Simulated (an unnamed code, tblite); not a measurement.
**The cluster ReS₂+: spin states and exact exchange**

Aim: set other spin states of the cluster ReS₂+ against its singlet, on many levels of theory.

Method: as each input shows; program: unnamed code, Gaussian basis.

Plan: triplet, relaxed (GFN1-xTB, GFN2-xTB, PBE0-D4/def2-TZVP, PBE-D4/def2-TZVP, r2SCAN-D4/def2-TZVP, B3LYP-D4/def2-TZVP, ωB97M-V/def2-TZVP, r2SCAN0-D4/def2-TZVP, B97M-V/def2-TZVP, BHLYP-D4/def2-TZVP, CCSD(T)/def2-TZVPP, MP2/def2-TZVP, RPA/def2-TZVP); quintet, relaxed (GFN1-xTB, GFN2-xTB, PBE0-D4/def2-TZVP, PBE-D4/def2-TZVP, r2SCAN-D4/def2-TZVP, B3LYP-D4/def2-TZVP, ωB97M-V/def2-TZVP, r2SCAN0-D4/def2-TZVP, B97M-V/def2-TZVP, BHLYP-D4/def2-TZVP, CCSD(T)/def2-TZVPP, MP2/def2-TZVP, RPA/def2-TZVP); broken-symmetry singlet, at the geometry of the singlet (PBE0-D4/def2-TZVP, PBE-D4/def2-TZVP, r2SCAN-D4/def2-TZVP); the singlet's energies come from earlier runs.

## Step 1: The relaxed structure

The geometry is that of the singlet, from an earlier relaxation (PBE0-D4/def2-TZVP). At that level it is the lowest of the isomers that a small search found.

3 atoms, charge 1, spin multiplicity 1.

Atoms are counted from 1 here; the program's logs count them from 0.

Bond lengths: Re1–S2 2.029 Å, Re1–S3 2.029 Å. Angles: S2–Re1–S3 104.7°.

Re takes a core potential in the def2 sets. No spin-orbit coupling is included. The ion is computed in the gas phase, without counter-ions or solvent.

## Step 2: Relaxing the triplet

Contents of in.yaml:

```yaml
crystal:
  periodic: [false, false, false]
  atoms:
    - {symbol: Re, position_ang: [0.725193, 0.231006, -0.321308]}
    - {symbol: S, position_ang: [-0.548203, 1.348772, 0.794470]}
    - {symbol: S, position_ang: [-0.176990, -1.579768, -0.473172]}
basis:
  gaussian: {orbitals: def2-TZVP}
total_charge: 1
magnetization: {spin_polarized: true, initial_magnetization: 2}
hamiltonian: {xc: pbe0, dispersion: d4}
scf: {lower_state_search: "off"}
output: {orbitals: {seedname: orbitals}}
relax: {f_tol: 0.02, max_steps: 100}
```

Launch:

```bash
> dft run in.yaml --threads 4 --pin off --events-out ev --progress --plain --max-ram 3916MiB
```

Output (excerpt; [...] marks lines left out):

```text
Functional definition: PBE0
  name "PBE0"
  cite "Adamo & Barone, J. Chem. Phys. 110, 6158 (1999) doi:10.1063/1.478522"
  cite "Perdew, Burke & Ernzerhof, Phys. Rev. Lett. 77, 3865 (1996) doi:10.1103/PhysRevLett.77.3865"
  parent pbe
[...]
937 factors; their error is unknown
[...]
mean field -23786.12109309 eV, -874.1238273592 hartree, gradient 8.0e-6 eV, S^2 2.033010; 0 other end points of the search recorded, 0 dependent functions left out
[...]
reference -23786.12111865 eV, -874.1238282983 hartree; 24, 22 occupied and 90, 92 virtual orbitals, 937 factors
[...]
relax step   4: F+E_penalty+E_count = -23786.28902753 eV  Δ(F+E_penalty+E_count) = -1.078e-3 eV  max|allowed force component| = 1.443e-2 eV/Å  Δτ_max = 0.0055 Å  (27 SCF iters, accepted)
Total energy: -23786.28905308 eV, -874.1299997750 hartree
Atom 0 at     0.682144     0.217293    -0.302235 Å, force     0.014430     0.004596    -0.006393 eV/Å
Atom 1 at    -0.536689     1.434599     0.819117 Å, force    -0.006847    -0.005201     0.001940 eV/Å
Atom 2 at    -0.145456    -1.651883    -0.516892 Å, force    -0.007583     0.000604     0.004453 eV/Å
Dipole moment:     0.268299     0.085464    -0.118873 e Å
Checks for a lower state left out: stability, starts, cluster_reference, orbital_swaps, neighbouring_geometries, increment
```

It took 4.9 s on 4 threads of Arm Neoverse V2, shared host.

Step by step: (the energy doesn't fall at every step)

```
step  energy from step 1 (eV)  largest force component (eV/Å)
   1                   0.0000                          1.0507
   2                   0.0207                          1.0694
   3                  -0.0728                          0.1799
   4                  -0.0739                          0.0144
```

Distances of close pairs at the start and the end, largest changes first:

| bond | before (Å) | after (Å) | change (Å) |
| --- | --- | --- | --- |
| Re1–S3 | 2.029 | 2.055 | +0.027 |
| Re1–S2 | 2.029 | 2.055 | +0.027 |

## Step 3: Triplet, GFN1-xTB

Tight binding, by tblite at 300 K electronic temperature and without a spin-polarisation term:

```python
tblite.interface.Calculator('GFN1-xTB', numbers, positions, charge=1, uhf=2).singlepoint()
```

Energy -248.0071 eV.

## Step 4: Triplet, GFN2-xTB

Tight binding, by tblite at 300 K electronic temperature and without a spin-polarisation term:

```python
tblite.interface.Calculator('GFN2-xTB', numbers, positions, charge=1, uhf=2).singlepoint()
```

Energy -251.1638 eV.

## Step 5: Triplet, PBE0-D4/def2-TZVP

start.molden holds the orbitals of an earlier run on this state, given as this run's starting guess.

Contents of in.yaml:

```yaml
crystal:
  periodic: [false, false, false]
  atoms:
    - {symbol: Re, position_ang: [0.682144, 0.217293, -0.302235]}
    - {symbol: S, position_ang: [-0.536689, 1.434599, 0.819117]}
    - {symbol: S, position_ang: [-0.145456, -1.651883, -0.516892]}
basis:
  gaussian: {orbitals: def2-TZVP, initial_orbitals: start.molden}
total_charge: 1
magnetization: {spin_polarized: true, initial_magnetization: 2}
hamiltonian: {xc: pbe0, dispersion: d4}
output: {orbitals: {seedname: orbitals}}
```

The command is unchanged.

Output (excerpt; [...] marks lines left out):

```text
Functional definition: PBE0
  name "PBE0"
  cite "Adamo & Barone, J. Chem. Phys. 110, 6158 (1999) doi:10.1063/1.478522"
  cite "Perdew, Burke & Ernzerhof, Phys. Rev. Lett. 77, 3865 (1996) doi:10.1103/PhysRevLett.77.3865"
  parent pbe
[...]
937 factors; their error is unknown
[...]
mean field -23786.19655599 eV, -874.1266005694 hartree, gradient 2.5e-5 eV, S^2 2.048477; 4 other end points of the search recorded, 0 dependent functions left out
reference -23786.19658154 eV, -874.1266015084 hartree; 24, 22 occupied and 90, 92 virtual orbitals, 937 factors
Total energy: -23786.28905308 eV, -874.1299997750 hartree
```

Wall time 2.5 s (4 threads of Arm Neoverse V2, shared host).

Report: HOMO -12.72 eV, LUMO -10.07 eV (over both spins); ⟨S²⟩ 2.048 (pure: 2.00).

## Step 6: Triplet, PBE-D4/def2-TZVP

Changes to in.yaml since step 5:

```diff
@@ -10,3 +10,4 @@
 magnetization: {spin_polarized: true, initial_magnetization: 2}
-hamiltonian: {xc: pbe0, dispersion: d4}
+hamiltonian: {xc: pbe, dispersion: d4}
+scf: {omitted_lower_state_checks: [starts]}
 output: {orbitals: {seedname: orbitals}}
```

The command is unchanged.

Output (excerpt; [...] marks lines left out):

```text
Functional definition: PBE
  name "PBE"
  cite "Perdew, Burke & Ernzerhof, Phys. Rev. Lett. 77, 3865 (1996) doi:10.1103/PhysRevLett.77.3865"
  parent pbe
[...]
864 factors; their error is unknown
[...]
mean field -23786.65977475 eV, -874.1436235449 hartree, gradient 8.1e-5 eV, S^2 2.025659; 0 other end points of the search recorded, 0 dependent functions left out
reference -23786.65980939 eV, -874.1436248181 hartree; 24, 22 occupied and 90, 92 virtual orbitals, 864 factors
Total energy: -23786.76843683 eV, -874.1476168029 hartree
Checks for a lower state left out: starts
```

It took 1.1 s on 4 threads of Arm Neoverse V2, shared host.

HOMO -11.54 eV, LUMO -10.71 eV (over both spins); ⟨S²⟩ 2.026 (pure: 2.00).

## Step 7: Triplet, r2SCAN-D4/def2-TZVP

Changes to in.yaml since step 6:

```diff
@@ -10,3 +10,3 @@
 magnetization: {spin_polarized: true, initial_magnetization: 2}
-hamiltonian: {xc: pbe, dispersion: d4}
+hamiltonian: {xc: r2scan, dispersion: d4}
 scf: {omitted_lower_state_checks: [starts]}
```

The command is unchanged.

Output (excerpt; [...] marks lines left out):

```text
Functional definition: r2SCAN
  name "r2SCAN"
  cite "Furness, Kaplan, Ning, Perdew & Sun, J. Phys. Chem. Lett. 11, 8208 (2020) doi:10.1021/acs.jpclett.0c02405"
  cite "Furness, Kaplan, Ning, Perdew & Sun, J. Phys. Chem. Lett. 11, 9248 (2020) doi:10.1021/acs.jpclett.0c03077"
  parent r2scan
[...]
864 factors; their error is unknown
[...]
mean field -23794.05461930 eV, -874.4153790698 hartree, gradient 3.3e-5 eV, S^2 2.048952; 0 other end points of the search recorded, 0 dependent functions left out
reference -23794.05463081 eV, -874.4153794927 hartree; 24, 22 occupied and 90, 92 virtual orbitals, 864 factors
Total energy: -23794.07495849 eV, -874.4161265214 hartree
Checks for a lower state left out: starts
```

Wall time 3 s (4 threads of Arm Neoverse V2, shared host).

From the report: HOMO -11.91 eV, LUMO -10.76 eV (over both spins); ⟨S²⟩ 2.049 (pure: 2.00).

## Step 8: Triplet, B3LYP-D4/def2-TZVP

Changes to in.yaml since step 7:

```diff
@@ -10,3 +10,3 @@
 magnetization: {spin_polarized: true, initial_magnetization: 2}
-hamiltonian: {xc: r2scan, dispersion: d4}
+hamiltonian: {xc: {name: B3LYP}, dispersion: d4}
 scf: {omitted_lower_state_checks: [starts]}
```

The command is unchanged.

Output (excerpt; [...] marks lines left out):

```text
Functional definition: B3LYP
  name "B3LYP"
  cite "Stephens, Devlin, Chabalowski & Frisch, J. Phys. Chem. 98, 11623 (1994) doi:10.1021/j100096a001"
  cite "Becke, Phys. Rev. A 38, 3098 (1988) doi:10.1103/PhysRevA.38.3098"
  cite "Lee, Yang & Parr, Phys. Rev. B 37, 785 (1988) doi:10.1103/PhysRevB.37.785"
  cite "Vosko, Wilk & Nusair, Can. J. Phys. 58, 1200 (1980) doi:10.1139/p80-159"
[...]
919 factors; their error is unknown
[...]
mean field -23795.61495164 eV, -874.4727202255 hartree, gradient 8.5e-6 eV, S^2 2.025810; 0 other end points of the search recorded, 0 dependent functions left out
reference -23795.61516587 eV, -874.4727280983 hartree; 24, 22 occupied and 90, 92 virtual orbitals, 919 factors
Total energy: -23795.79748979 eV, -874.4794283788 hartree
Checks for a lower state left out: starts
```

Wall time 1.6 s (4 threads of Arm Neoverse V2, shared host).

Report: HOMO -12.46 eV, LUMO -10.20 eV (over both spins); ⟨S²⟩ 2.026 (pure: 2.00).

## Step 9: Triplet, ωB97M-V/def2-TZVP

Changes to in.yaml since step 8:

```diff
@@ -10,3 +10,3 @@
 magnetization: {spin_polarized: true, initial_magnetization: 2}
-hamiltonian: {xc: {name: B3LYP}, dispersion: d4}
+hamiltonian: {xc: {name: wB97M-V}}
 scf: {omitted_lower_state_checks: [starts]}
```

Same command.

Output (excerpt; [...] marks lines left out):

```text
Functional definition: wB97M-V
  name "wB97M-V"
  cite "Mardirossian & Head-Gordon, J. Chem. Phys. 144, 214110 (2016) doi:10.1063/1.4952647"
  cite "Becke, J. Chem. Phys. 107, 8554 (1997) doi:10.1063/1.475007"
  cite "Vydrov & Van Voorhis, J. Chem. Phys. 133, 244103 (2010) doi:10.1063/1.3521275"
  # Of w^i u^j: cxij and so on, Table III.
[...]
  gx(w, u) = 1 - cx + cx01*u + cx10*w
[...]
885 factors; their error is unknown
162 factors; integrals over basis functions are off by at most 1.9e-5 eV
[...]
mean field -23789.88911408 eV, -874.2622995766 hartree, gradient 2.4e-5 eV, S^2 2.033219; 0 other end points of the search recorded, 0 dependent functions left out
reference -23789.88915091 eV, -874.2623009298 hartree; 24, 22 occupied and 90, 92 virtual orbitals, 885 factors
Total energy: -23789.88915091 eV, -874.2623009298 hartree
Checks for a lower state left out: starts
```

Run time: 16 s. Hardware: 4 threads of Arm Neoverse V2, shared host; peak memory 0.59 GiB.

From the report: HOMO -14.70 eV, LUMO -8.05 eV (over both spins); ⟨S²⟩ 2.033 (pure: 2.00).

## Step 10: Triplet, r2SCAN0-D4/def2-TZVP

Changes to in.yaml since step 9:

```diff
@@ -10,3 +10,3 @@
 magnetization: {spin_polarized: true, initial_magnetization: 2}
-hamiltonian: {xc: {name: wB97M-V}}
+hamiltonian: {xc: {name: r2SCAN0}, dispersion: d4}
 scf: {omitted_lower_state_checks: [starts]}
```

Launched as before.

Output (excerpt; [...] marks lines left out):

```text
Functional definition: r2SCAN0
  name "r2SCAN0"
  cite "Bursch, Neugebauer, Ehlert & Grimme, J. Chem. Phys. 156, 134105 (2022) doi:10.1063/5.0086040"
  cite "Furness, Kaplan, Ning, Perdew & Sun, J. Phys. Chem. Lett. 11, 8208 (2020) doi:10.1021/acs.jpclett.0c02405"
  cite "Furness, Kaplan, Ning, Perdew & Sun, J. Phys. Chem. Lett. 11, 9248 (2020) doi:10.1021/acs.jpclett.0c03077"
  parent r2scan
[...]
937 factors; their error is unknown
[...]
mean field -23791.56617518 eV, -874.3239304351 hartree, gradient 1.3e-5 eV, S^2 2.087533; 0 other end points of the search recorded, 0 dependent functions left out
reference -23791.56618415 eV, -874.3239307646 hartree; 24, 22 occupied and 90, 92 virtual orbitals, 937 factors
Total energy: -23791.59309333 eV, -874.3249196590 hartree
Checks for a lower state left out: starts
```

Wall time 8 s (4 threads of Arm Neoverse V2, shared host).

Report: HOMO -12.93 eV, LUMO -10.12 eV (over both spins); ⟨S²⟩ 2.088 (pure: 2.00).

## Step 11: Triplet, B97M-V/def2-TZVP

Changes to in.yaml since step 10:

```diff
@@ -10,3 +10,3 @@
 magnetization: {spin_polarized: true, initial_magnetization: 2}
-hamiltonian: {xc: {name: r2SCAN0}, dispersion: d4}
+hamiltonian: {xc: {name: B97M-V}}
 scf: {omitted_lower_state_checks: [starts]}
```

Same command.

Output (excerpt; [...] marks lines left out):

```text
Functional definition: B97M-V
  name "B97M-V"
  cite "Mardirossian & Head-Gordon, J. Chem. Phys. 142, 074111 (2015) doi:10.1063/1.4907719"
  cite "Becke, J. Chem. Phys. 107, 8554 (1997) doi:10.1063/1.475007"
  cite "Vydrov & Van Voorhis, J. Chem. Phys. 133, 244103 (2010) doi:10.1063/1.3521275"
  # Of w^i u^j: cxij and so on, Table III.
[...]
  gx(w, u) = cx00 + cx01*u + cx02*u^2 + (cx10 + cx11*u)*w
[...]
      + integral(e_c_pw_mod_opposite_spin*gos(b97_w_opposite, b97_u_opposite)) + vv10(b, c)
[...]
864 factors; their error is unknown
[...]
mean field -23788.36590127 eV, -874.2063225382 hartree, gradient 8.2e-6 eV, S^2 2.056354; 0 other end points of the search recorded, 0 dependent functions left out
reference -23788.36595046 eV, -874.2063243458 hartree; 24, 22 occupied and 90, 92 virtual orbitals, 864 factors
Total energy: -23788.36595046 eV, -874.2063243458 hartree
Checks for a lower state left out: starts
```

Run time: 5.5 s. Hardware: 4 threads of Arm Neoverse V2, shared host.

HOMO -11.84 eV, LUMO -10.82 eV (over both spins); ⟨S²⟩ 2.056 (pure: 2.00).

## Step 12: Triplet, BHLYP-D4/def2-TZVP

Changes to in.yaml since step 11:

```diff
@@ -10,3 +10,3 @@
 magnetization: {spin_polarized: true, initial_magnetization: 2}
-hamiltonian: {xc: {name: B97M-V}}
+hamiltonian: {xc: {name: BHLYP}, dispersion: d4}
 scf: {omitted_lower_state_checks: [starts]}
```

The command is unchanged.

Output (excerpt; [...] marks lines left out):

```text
Functional definition: BHLYP
  name "BHLYP"
  cite "Becke, J. Chem. Phys. 98, 1372 (1993) doi:10.1063/1.464304"
  cite "Becke, Phys. Rev. A 38, 3098 (1988) doi:10.1103/PhysRevA.38.3098"
  cite "Lee, Yang & Parr, Phys. Rev. B 37, 785 (1988) doi:10.1103/PhysRevB.37.785"
[...]
1028 factors; their error is unknown
[...]
mean field -23789.49516128 eV, -874.2478220779 hartree, gradient 2.8e-6 eV, S^2 2.074332; 0 other end points of the search recorded, 0 dependent functions left out
reference -23789.49530540 eV, -874.2478273744 hartree; 24, 22 occupied and 90, 92 virtual orbitals, 1028 factors
Total energy: -23789.69131522 eV, -874.2550306023 hartree
Checks for a lower state left out: starts
```

Wall time 4.5 s (4 threads of Arm Neoverse V2, shared host).

From the report: HOMO -13.63 eV, LUMO -9.25 eV (over both spins); ⟨S²⟩ 2.074 (pure: 2.00).

## Step 13: Triplet, CCSD(T)/def2-TZVPP

Contents of in.yaml:

```yaml
crystal:
  periodic: [false, false, false]
  atoms:
    - {symbol: Re, position_ang: [0.682144, 0.217293, -0.302235]}
    - {symbol: S, position_ang: [-0.536689, 1.434599, 0.819117]}
    - {symbol: S, position_ang: [-0.145456, -1.651883, -0.516892]}
basis:
  gaussian: {orbitals: def2-TZVPP, initial_orbitals: start.molden}
total_charge: 1
magnetization: {spin_polarized: true, initial_magnetization: 2}
correlation: {method: ccsd_t}
scf: {omitted_lower_state_checks: [starts, cluster_reference]}
output: {orbitals: {seedname: orbitals}}
```

The command is unchanged.

Output (excerpt; [...] marks lines left out):

```text
Functional definition: HF
  name "HF"
  cite "Fock, Z. Phys. 61, 126 (1930) doi:10.1007/BF01340294"
  parent pbe
[...]
863 factors; integrals over basis functions are off by at most 5.5e-4 eV
[...]
mean field -23738.07745664 eV, -872.3582562848 hartree, gradient 2.6e-6 eV, S^2 3.350240; 2 other end points of the search recorded, 0 dependent functions left out
[...]
second order -19.91064229 eV of doubles, -0.00000000 eV of singles
cycle   1  -19.15580020 eV  change    7.5e-1 eV  update   2.0e-1
[...]
cycle  27  -21.06209112 eV  change   -1.5e-5 eV  update   3.7e-6
perturbative correction -1.70395011 eV, -0.0626190115 hartree
WARN: the results are in doubt because among natural orbitals full CI differs from the method by -0.104 eV
Total energy: -23760.84349787 eV, -873.1948928684 hartree
In doubt: among natural orbitals full CI differs from the method by -0.104 eV
Checks for a lower state left out: starts, cluster_reference
```

Run time: 21 s. Hardware: 4 threads of Arm Neoverse V2, shared host; peak memory 1.3 GiB.

Hartree-Fock HOMO -14.82 eV, LUMO -6.87 eV (over both spins); ⟨S²⟩ 3.350 (pure: 2.00); T1 0.157; the next solution that the search met lies 0.296 eV higher. Doubts: state flagged by the program, large T1 diagnostic, spin contamination.

(Part 1 of 3 ends here.)
